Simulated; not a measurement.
# CF+ (triplet): one geometry, many settings at distance C1–F2 = 1.884 Å

Aim: run CF+ (triplet) at one geometry under a spread of methods and options, and see what each costs and gives.

The runs use an electronic-structure code, Gaussian basis; the settings change from run to run.

19 further runs of the same task are left out: 17 that didn't finish, 2 set aside as unsound or not needed. Runs told in other sessions of the task aren't counted.

### 1 The geometry

The geometry derives from a PBE0/def2-TZVP stationary point (not a proven minimum). One bond is set to the value named and the two fragments are kept rigid.

2 atoms, charge 1, spin multiplicity 3.

Atoms are counted from 1 here; the program's logs count them from 0.

No contacts short enough for the rule that draws bonds.

### 2 MRCISD+Q(8,5)/6-31G

File in.yaml:

```yaml
crystal:
  periodic: [false, false, false]
  atoms:
    - {symbol: C, position_ang: [0.000000, 0.000000, 0.000000]}
    - {symbol: F, position_ang: [0.000000, 0.000000, 1.884000]}
basis:
  gaussian: {orbitals: 6-31G, point_charges: [{charge: 0.50, position_ang: [3.869, 0.839, 0.012]}]}
total_charge: 1
magnetization: {spin_polarized: false, initial_magnetization: 2}
correlation: {method: fic_mrcisd_q, electrons: outside_noble_gas, active_space: {window: {electrons: 8, orbitals: 5}, states: [{multiplicity: 3, weights: [1, 1, 1]}]}}
```

Started as:

```
$ dft run in.yaml --threads 1 --pin off --events-out ev --progress --plain --max-ram 2393MiB
```

What it wrote:

```text
Functional definition: HF
  name "HF"
  cite "Fock, Z. Phys. 61, 126 (1930) doi:10.1007/BF01340294"
  parent pbe
  exchange = exact_x
  correlation = 0
337 factors; integrals over basis functions are off by at most 3.3e-8 eV
mean field evaluation 1: about -3700.5886 eV, gradient 6.4e1 eV
mean field evaluation 2: about -3700.5976 eV, gradient 6.4e1 eV
mean field evaluation 4: about -3713.5778 eV, gradient 1.1e1 eV
mean field evaluation 8: about -3715.9958 eV, gradient 2.4e-1 eV
mean field evaluation 16: about -3716.1494 eV, gradient 1.3e0 eV
mean field evaluation 32: about -3716.5669 eV, gradient 3.5e-2 eV
mean field evaluation 64: about -3716.5681 eV, gradient 2.3e-3 eV
mean field evaluation 96: about -3716.5679 eV, gradient 7.9e-3 eV
mean field evaluation 128: about -3716.4598 eV, gradient 1.4e-1 eV
mean field evaluation 160: about -3716.5658 eV, gradient 1.3e-1 eV
mean field evaluation 192: about -3716.4492 eV, gradient 1.1e-1 eV
mean field evaluation 224: about -3715.9652 eV, gradient 1.4e0 eV
mean field evaluation 256: about -3716.5679 eV, gradient 6.0e-2 eV
mean field -3716.56806929 eV, -136.5813573662 hartree, gradient 1.8e-6 eV, S^2 2.000000; 18 other end points of the search recorded, 0 dependent functions left out
reference -3716.56806929 eV, -136.5813573662 hartree; 8, 6 occupied and 10, 12 virtual orbitals, 337 factors
state -3716.53962127 eV, -136.5803119208 hartree
state -3716.48575147 eV, -136.5783322421 hartree
state -3715.97059025 eV, -136.5594004162 hartree
contracted CI cycle   1: correlation 0.00000000 eV, 0.0000000000 hartree, residual 1.82e1 eV
contracted CI cycle   2: correlation -3.36304557 eV, -0.1235896453 hartree, residual 4.05e0 eV
contracted CI cycle   3: correlation -3.67456288 eV, -0.1350376953 hartree, residual 1.73e0 eV
contracted CI cycle   4: correlation -3.72359789 eV, -0.1368396986 hartree, residual 5.57e-1 eV
contracted CI cycle   5: correlation -3.72789137 eV, -0.1369974809 hartree, residual 1.43e-1 eV
contracted CI cycle   6: correlation -3.72828213 eV, -0.1370118410 hartree, residual 5.63e-2 eV
contracted CI cycle   7: correlation -3.72836105 eV, -0.1370147414 hartree, residual 3.20e-2 eV
contracted CI cycle   8: correlation -3.72838646 eV, -0.1370156752 hartree, residual 1.76e-2 eV
contracted CI cycle   9: correlation -3.72839309 eV, -0.1370159190 hartree, residual 8.72e-3 eV
contracted CI cycle  10: correlation -3.72839448 eV, -0.1370159698 hartree, residual 3.61e-3 eV
contracted CI cycle  11: correlation -3.72839474 eV, -0.1370159797 hartree, residual 1.81e-3 eV
contracted CI cycle  12: correlation -3.72839483 eV, -0.1370159828 hartree, residual 1.14e-3 eV
state -3716.53962127 eV, -136.5803119208 hartree; corrected -3720.54251489 eV, -136.7274155478 hartree
contracted CI cycle   1: correlation 0.00000000 eV, 0.0000000000 hartree, residual 1.82e1 eV
contracted CI cycle   2: correlation -3.36018489 eV, -0.1234845171 hartree, residual 4.03e0 eV
contracted CI cycle   3: correlation -3.66772393 eV, -0.1347863684 hartree, residual 1.68e0 eV
contracted CI cycle   4: correlation -3.71452941 eV, -0.1365064378 hartree, residual 5.44e-1 eV
contracted CI cycle   5: correlation -3.71853741 eV, -0.1366537293 hartree, residual 1.37e-1 eV
contracted CI cycle   6: correlation -3.71883456 eV, -0.1366646495 hartree, residual 4.75e-2 eV
contracted CI cycle   7: correlation -3.71887068 eV, -0.1366659767 hartree, residual 1.99e-2 eV
contracted CI cycle   8: correlation -3.71887737 eV, -0.1366662226 hartree, residual 7.93e-3 eV
contracted CI cycle   9: correlation -3.71887861 eV, -0.1366662682 hartree, residual 3.74e-3 eV
contracted CI cycle  10: correlation -3.71887893 eV, -0.1366662800 hartree, residual 1.96e-3 eV
contracted CI cycle  11: correlation -3.71887901 eV, -0.1366662829 hartree, residual 9.13e-4 eV
state -3716.48575147 eV, -136.5783322421 hartree; corrected -3720.47245292 eV, -136.7248408182 hartree
contracted CI cycle   1: correlation 0.00000000 eV, 0.0000000000 hartree, residual 1.82e1 eV
contracted CI cycle   2: correlation -3.37624220 eV, -0.1240746122 hartree, residual 4.15e0 eV
contracted CI cycle   3: correlation -3.67801436 eV, -0.1351645349 hartree, residual 1.81e0 eV
contracted CI cycle   4: correlation -3.73211610 eV, -0.1371527369 hartree, residual 6.28e-1 eV
contracted CI cycle   5: correlation -3.73709835 eV, -0.1373358313 hartree, residual 1.44e-1 eV
contracted CI cycle   6: correlation -3.73741106 eV, -0.1373473233 hartree, residual 4.53e-2 eV
contracted CI cycle   7: correlation -3.73745625 eV, -0.1373489840 hartree, residual 2.33e-2 eV
contracted CI cycle   8: correlation -3.73746972 eV, -0.1373494790 hartree, residual 1.48e-2 eV
contracted CI cycle   9: correlation -3.73747392 eV, -0.1373496332 hartree, residual 5.70e-3 eV
contracted CI cycle  10: correlation -3.73747454 eV, -0.1373496558 hartree, residual 2.32e-3 eV
contracted CI cycle  11: correlation -3.73747467 eV, -0.1373496608 hartree, residual 1.39e-3 eV
state -3715.97059025 eV, -136.5594004162 hartree; corrected -3719.99118796 eV, -136.7071546568 hartree
Total energy: -3720.33538526 eV, -136.7198036743 hartree
```

Run time: 0.81 s. Hardware: 1 thread of Arm Neoverse V1, shared host.

From the report: 25 determinants; active occupations (of the averaged states) 2.00, 1.67, 1.67, 1.67, 1.00.

### 3 MP2 on UHF/6-31G

File in.yaml:

```yaml
crystal:
  periodic: [false, false, false]
  atoms:
    - {symbol: C, position_ang: [0.000000, 0.000000, 0.000000]}
    - {symbol: F, position_ang: [0.000000, 0.000000, 1.884000]}
basis:
  gaussian: {orbitals: 6-31G}
total_charge: 1
magnetization: {spin_polarized: true, initial_magnetization: 2}
hamiltonian: {pseudopotentials: {relativity: scalar}}
correlation: {method: mp2, electrons: outside_noble_gas}
output: {forces: true}
```

The command is unchanged.

What it wrote:

```text
Functional definition: HF
  name "HF"
  cite "Fock, Z. Phys. 61, 126 (1930) doi:10.1007/BF01340294"
  parent pbe
  exchange = exact_x
  correlation = 0
202 factors; integrals over basis functions are off by at most 2.0e-4 eV
mean field evaluation 1: about -3707.0869 eV, gradient 4.7e1 eV
mean field evaluation 2: about -3707.0997 eV, gradient 4.7e1 eV
mean field evaluation 4: about -3717.8927 eV, gradient 1.1e1 eV
mean field evaluation 8: about -3720.4812 eV, gradient 2.8e-1 eV
mean field evaluation 16: about -3720.5177 eV, gradient 3.8e-1 eV
mean field evaluation 32: about -3720.9838 eV, gradient 2.1e-6 eV
mean field evaluation 64: about -3720.9838 eV, gradient 1.6e-6 eV
mean field evaluation 96: about -3719.7309 eV, gradient 8.4e-1 eV
mean field evaluation 128: about -3717.9683 eV, gradient 8.9e0 eV
mean field evaluation 160: about -3715.0423 eV, gradient 2.4e0 eV
mean field evaluation 192: about -3720.4862 eV, gradient 9.7e-2 eV
mean field -3720.98379169 eV, -136.7436321711 hartree, gradient 1.7e-6 eV, S^2 2.013769; 20 other end points of the search recorded, 0 dependent functions left out
2 core orbitals not correlated: weight in the atoms' cores, before any rotation towards them, 1.000 or more for the frozen orbitals, at most 0.000 for the correlated occupied ones
reference -3720.98379169 eV, -136.7436321711 hartree; 6, 4 occupied and 10, 12 virtual orbitals, 202 factors
second order -3.09778138 eV of doubles, -0.00000000 eV of singles
the calculation of the forces begins
Total energy: -3724.08157307 eV, -136.8574735371 hartree
Relativity: scalar
Atom 0 at     0.000000     0.000000     0.000000 Å, force     0.000000    -0.000000    -0.812353 eV/Å
Atom 1 at     0.000000     0.000000     1.884000 Å, force    -0.000000     0.000000     0.812353 eV/Å
Dipole moment:     0.000000    -0.000000    -0.724293 e Å
```

Wall time 0.39 s (1 thread of Arm Neoverse V1, shared host).

From the report: ⟨S²⟩ of the determinant 2.014 (pure triplet: 2.00).

### 4 BCCD on UHF/cc-pVDZ

File in.yaml:

```yaml
crystal:
  periodic: [false, false, false]
  atoms:
    - {symbol: C, position_ang: [0.000000, 0.000000, 0.000000]}
    - {symbol: F, position_ang: [0.000000, 0.000000, 1.884000]}
basis:
  gaussian: {orbitals: cc-pVDZ}
total_charge: 1
magnetization: {spin_polarized: true, initial_magnetization: 2}
correlation: {method: bccd, electrons: all}
accuracy: high
scf: {lower_state_search: full}
output: {forces: true}
```

Launched as before.

What it wrote:

```text
Functional definition: HF
  name "HF"
  cite "Fock, Z. Phys. 61, 126 (1930) doi:10.1007/BF01340294"
  parent pbe
  exchange = exact_x
  correlation = 0
498 factors; integrals over basis functions are off by at most 3.1e-9 eV
mean field evaluation 1: about -3705.2280 eV, gradient 4.7e1 eV
mean field evaluation 2: about -3705.2294 eV, gradient 4.7e1 eV
mean field evaluation 4: about -3716.5568 eV, gradient 9.0e0 eV
mean field evaluation 8: about -3718.4850 eV, gradient 2.0e-1 eV
mean field evaluation 16: about -3718.5180 eV, gradient 9.9e-1 eV
mean field evaluation 32: about -3719.0410 eV, gradient 4.9e-8 eV
mean field evaluation 64: about -3718.4866 eV, gradient 1.3e-3 eV
mean field evaluation 96: about -3718.3721 eV, gradient 7.0e0 eV
mean field evaluation 128: about -3717.7180 eV, gradient 9.9e-1 eV
mean field evaluation 160: about -3719.0356 eV, gradient 3.0e-1 eV
mean field evaluation 192: about -3714.4544 eV, gradient 1.8e0 eV
mean field evaluation 224: about -3706.1370 eV, gradient 4.7e1 eV
mean field evaluation 256: about -3714.5077 eV, gradient 5.9e-1 eV
mean field evaluation 288: about -3718.9485 eV, gradient 5.2e-1 eV
mean field evaluation 320: about -3712.2411 eV, gradient 1.0e-6 eV
mean field evaluation 352: about -3714.6758 eV, gradient 1.7e-3 eV
mean field evaluation 384: about -3717.5996 eV, gradient 1.4e-1 eV
mean field evaluation 416: about -3718.9580 eV, gradient 2.3e0 eV
mean field evaluation 448: about -3715.9426 eV, gradient 1.6e1 eV
mean field evaluation 480: about -3718.4866 eV, gradient 1.5e-2 eV
mean field evaluation 512: about -3718.6694 eV, gradient 8.9e0 eV
mean field evaluation 544: about -3717.6019 eV, gradient 1.2e-2 eV
mean field evaluation 576: about -3716.1986 eV, gradient 4.8e-1 eV
mean field evaluation 608: about -3714.2206 eV, gradient 5.2e0 eV
mean field evaluation 640: about -3712.9840 eV, gradient 2.8e-1 eV
mean field evaluation 672: about -3713.1280 eV, gradient 3.0e0 eV
mean field evaluation 704: about -3712.2566 eV, gradient 3.1e0 eV
mean field evaluation 736: about -3711.2144 eV, gradient 6.3e0 eV
mean field evaluation 768: about -3711.0176 eV, gradient 2.3e-4 eV
mean field evaluation 800: about -3718.4350 eV, gradient 5.9e0 eV
mean field evaluation 832: about -3709.4857 eV, gradient 1.7e1 eV
mean field evaluation 864: about -3717.6018 eV, gradient 7.4e-2 eV
mean field evaluation 896: about -3708.2969 eV, gradient 4.6e-1 eV
mean field evaluation 928: about -3717.3175 eV, gradient 7.0e-2 eV
mean field evaluation 960: about -3719.0410 eV, gradient 3.0e-3 eV
mean field evaluation 992: about -3717.6010 eV, gradient 2.8e-1 eV
mean field evaluation 1024: about -3718.4866 eV, gradient 3.2e-4 eV
mean field evaluation 1056: about -3709.4972 eV, gradient 1.6e1 eV
mean field evaluation 1088: about -3719.0385 eV, gradient 1.9e-1 eV
mean field evaluation 1120: about -3718.9675 eV, gradient 3.6e-4 eV
mean field evaluation 1152: about -3712.9459 eV, gradient 1.5e0 eV
mean field evaluation 1184: about -3718.4861 eV, gradient 8.1e-2 eV
mean field evaluation 1216: about -3711.0691 eV, gradient 2.1e-3 eV
mean field -3719.04104214 eV, -136.6722374421 hartree, gradient 1.8e-8 eV, S^2 2.024894; 30 other end points of the search recorded, 0 dependent functions left out
determinant -3719.04104214 eV, -136.6722374421 hartree, with singles and doubles -3725.35679607 eV, -136.9043371180 hartree
determinant -3718.96746574 eV, -136.6695335591 hartree, with singles and doubles -3725.28183598 eV, -136.9015823855 hartree
determinant -3718.48656641 eV, -136.6518608349 hartree, with singles and doubles -3724.80233081 eV, -136.8839608955 hartree
determinant -3717.60193947 eV, -136.6193513943 hartree, with singles and doubles -3723.91247965 eV, -136.8512594684 hartree
determinant -3717.31757622 eV, -136.6089012378 hartree, with singles and doubles -3723.56488526 eV, -136.8384856103 hartree
determinant -3716.20616863 eV, -136.5680577620 hartree, with singles and doubles -3721.46030845 eV, -136.7611438392 hartree
determinant -3719.04104214 eV, -136.6722374421 hartree, with singles and doubles -3725.36271730 eV, -136.9045547192 hartree
determinant -3718.96746574 eV, -136.6695335591 hartree, with singles and doubles -3725.28635863 eV, -136.9017485899 hartree
reference -3719.04104214 eV, -136.6722374421 hartree; 8, 6 occupied and 20, 22 virtual orbitals, 498 factors
second order -5.36150413 eV of doubles, -0.00000000 eV of singles
cycle   1  -6.31156931 eV  change    1.0e-2 eV  update   8.5e-3
cycle   2  -6.30741849 eV  change    4.2e-3 eV  update   2.4e-3
cycle   3  -6.30695512 eV  change    4.6e-4 eV  update   1.5e-3
cycle   4  -6.30576182 eV  change    1.2e-3 eV  update   7.7e-4
cycle   5  -6.30626280 eV  change   -5.0e-4 eV  update   3.9e-4
cycle   6  -6.30649611 eV  change   -2.3e-4 eV  update   1.9e-4
cycle   7  -6.30658018 eV  change   -8.4e-5 eV  update   1.0e-4
cycle   8  -6.30656479 eV  change    1.5e-5 eV  update   5.6e-5
cycle   9  -6.30654977 eV  change    1.5e-5 eV  update   2.6e-5
cycle  10  -6.30654801 eV  change    1.8e-6 eV  update   1.2e-5
cycle  11  -6.30655193 eV  change   -3.9e-6 eV  update   5.1e-6
cycle  12  -6.30655460 eV  change   -2.7e-6 eV  update   2.6e-6
cycle  13  -6.30655558 eV  change   -9.8e-7 eV  update   1.5e-6
cycle  14  -6.30655656 eV  change   -9.8e-7 eV  update   1.0e-6
cycle  15  -6.30655620 eV  change    3.6e-7 eV  update   6.3e-7
cycle  16  -6.30655653 eV  change   -3.2e-7 eV  update   3.4e-7
cycle  17  -6.30655639 eV  change    1.4e-7 eV  update   2.0e-7
cycle  18  -6.30655647 eV  change   -8.0e-8 eV  update   1.2e-7
cycle  19  -6.30655651 eV  change   -4.6e-8 eV  update   8.0e-8
cycle  20  -6.30655650 eV  change    1.4e-8 eV  update   5.9e-8
cycle  21  -6.30655652 eV  change   -1.8e-8 eV  update   4.3e-8
cycle  22  -6.30655651 eV  change    8.8e-9 eV  update   3.4e-8
cycle  23  -6.30655628 eV  change    2.3e-7 eV  update   8.8e-8
cycle  24  -6.30655634 eV  change   -5.9e-8 eV  update   4.5e-8
cycle  25  -6.30655637 eV  change   -2.6e-8 eV  update   2.4e-8
cycle  26  -6.30655638 eV  change   -1.5e-8 eV  update   1.6e-8
cycle  27  -6.30655639 eV  change   -6.6e-9 eV  update   1.2e-8
cycle  28  -6.30655638 eV  change    8.9e-9 eV  update   8.8e-9
cycle  29  -6.30655637 eV  change    4.7e-9 eV  update   5.4e-9
cycle  30  -6.30655637 eV  change  -1.7e-10 eV  update   3.5e-9
cycle  31  -6.30655637 eV  change   6.3e-10 eV  update   2.1e-9
cycle  32  -6.30655637 eV  change  -5.1e-10 eV  update   1.2e-9
the calculation of the forces begins
Total energy: -3725.34759851 eV, -136.9039991141 hartree
Atom 0 at     0.000000     0.000000     0.000000 Å, force     0.000000     0.000000    -0.287977 eV/Å
Atom 1 at     0.000000     0.000000     1.884000 Å, force    -0.000000    -0.000000     0.287977 eV/Å
Dipole moment:     0.000000    -0.000000    -0.697351 e Å
```

Run time: 8 s. Hardware: 1 thread of Arm Neoverse V1, shared host.

From the report: ⟨S²⟩ of the determinant 2.025 (pure triplet: 2.00); correlation -6.3066 eV; largest double amplitude 0.09.

### 5 BCCD(T)/6-31++G**

File in.yaml:

```yaml
crystal:
  periodic: [false, false, false]
  atoms:
    - {symbol: C, position_ang: [0.000000, 0.000000, 0.000000]}
    - {symbol: F, position_ang: [0.000000, 0.000000, 1.884000]}
basis:
  gaussian: {orbitals: "6-31++G**"}
total_charge: 1
magnetization: {spin_polarized: false, initial_magnetization: 2}
hamiltonian: {xc: {name: PBE}}
correlation: {method: bccd_t, electrons: valence}
output: {forces: true}
```

Same command.

What it wrote:

```text
Functional definition: PBE
  name "PBE"
  cite "Perdew, Burke & Ernzerhof, Phys. Rev. Lett. 77, 3865 (1996) doi:10.1103/PhysRevLett.77.3865"
  parent pbe
  parameter kappa = 0.804
  parameter beta = 0.06672455060314922
  exchange = pbe_x(kappa = kappa, mu = beta*pi^2/3)
  correlation = pbe_c(beta = beta)
320 factors; integrals over basis functions are off by at most 7.7e-4 eV
mean field evaluation 1: about -3703.0471 eV, gradient 1.0e2 eV
mean field evaluation 2: about -3703.0317 eV, gradient 1.0e2 eV
mean field evaluation 4: about -3709.1675 eV, gradient 6.7e1 eV
mean field evaluation 8: about -3728.0191 eV, gradient 1.8e1 eV
mean field evaluation 16: about -3728.9434 eV, gradient 3.4e-3 eV
mean field evaluation 32: about -3728.4747 eV, gradient 1.5e-5 eV
mean field evaluation 64: about -3728.8392 eV, gradient 3.2e-6 eV
mean field evaluation 96: about -3728.9344 eV, gradient 3.0e-1 eV
mean field evaluation 128: about -3728.9378 eV, gradient 1.3e-1 eV
mean field evaluation 160: about -3728.9323 eV, gradient 4.6e-1 eV
mean field evaluation 192: about -3728.9419 eV, gradient 1.7e-1 eV
mean field -3728.94323512 eV, -137.0361363223 hartree, gradient 6.8e-7 eV, S^2 2.000000; 14 other end points of the search recorded, 0 dependent functions left out
mean field evaluation 224: about -3718.8427 eV, gradient 3.6e-2 eV
mean field evaluation 256: about -3718.3977 eV, gradient 4.9e0 eV
mean field evaluation 288: about -3718.8417 eV, gradient 1.3e-1 eV
mean field evaluation 320: about -3710.7461 eV, gradient 9.6e-1 eV
2 core orbitals not correlated: weight in the atoms' cores, before any rotation towards them, 1.000 or more for the frozen orbitals, at most 0.000 for the correlated occupied ones
reference -3717.88615090 eV, -136.6297959718 hartree; 6, 4 occupied and 30, 32 virtual orbitals, 320 factors
second order -5.53563900 eV of doubles, -0.70652513 eV of singles
cycle   1  -6.22144381 eV  change   -1.7e-2 eV  update   1.2e-1
cycle   2  -6.54995378 eV  change   -3.3e-1 eV  update   6.3e-2
cycle   3  -6.70983985 eV  change   -1.6e-1 eV  update   1.8e-2
cycle   4  -6.72104919 eV  change   -1.1e-2 eV  update   6.1e-3
cycle   5  -6.72112474 eV  change   -7.6e-5 eV  update   2.7e-3
cycle   6  -6.72092372 eV  change    2.0e-4 eV  update   1.8e-3
cycle   7  -6.72173349 eV  change   -8.1e-4 eV  update   1.2e-3
cycle   8  -6.72224820 eV  change   -5.1e-4 eV  update   7.4e-4
cycle   9  -6.72244893 eV  change   -2.0e-4 eV  update   4.3e-4
cycle  10  -6.72238027 eV  change    6.9e-5 eV  update   2.4e-4
cycle  11  -6.72247533 eV  change   -9.5e-5 eV  update   1.7e-4
cycle  12  -6.72239769 eV  change    7.8e-5 eV  update   1.2e-4
cycle  13  -6.72247883 eV  change   -8.1e-5 eV  update   8.4e-5
cycle  14  -6.72250205 eV  change   -2.3e-5 eV  update   5.0e-5
cycle  15  -6.72250241 eV  change   -3.6e-7 eV  update   2.6e-5
cycle  16  -6.72249733 eV  change    5.1e-6 eV  update   1.6e-5
cycle  17  -6.72248371 eV  change    1.4e-5 eV  update   9.9e-6
cycle  18  -6.72248167 eV  change    2.0e-6 eV  update   5.8e-6
cycle  19  -6.72248392 eV  change   -2.2e-6 eV  update   3.0e-6
cycle  20  -6.72248515 eV  change   -1.2e-6 eV  update   1.7e-6
cycle  21  -6.72248599 eV  change   -8.3e-7 eV  update   9.0e-7
cycle  22  -6.72248571 eV  change    2.7e-7 eV  update   5.3e-7
cycle  23  -6.72248511 eV  change    6.0e-7 eV  update   2.9e-7
cycle  24  -6.72248507 eV  change    3.9e-8 eV  update   1.6e-7
cycle  25  -6.72248503 eV  change    4.3e-8 eV  update   9.2e-8
cycle  26  -6.72248509 eV  change   -5.9e-8 eV  update   5.2e-8
cycle  27  -6.72248513 eV  change   -3.9e-8 eV  update   3.7e-8
cycle  28  -6.72248512 eV  change    6.0e-9 eV  update   2.4e-8
perturbative correction -0.15038211 eV, -0.0055264406 hartree
the calculation of the forces begins
Total energy: -3724.75901813 eV, -136.8823691839 hartree
Atom 0 at     0.000000     0.000000     0.000000 Å, force    -0.000000     0.000000    -0.122120 eV/Å
Atom 1 at     0.000000     0.000000     1.884000 Å, force    -0.000000     0.000000     0.122120 eV/Å
Dipole moment:    -0.000000    -0.000000    -0.673755 e Å
```

It took 14 s on 1 thread of Arm Neoverse V1, shared host.

From the report: correlation -6.8729 eV; largest double amplitude 0.09.

(Part 1 of 2 ends here.)
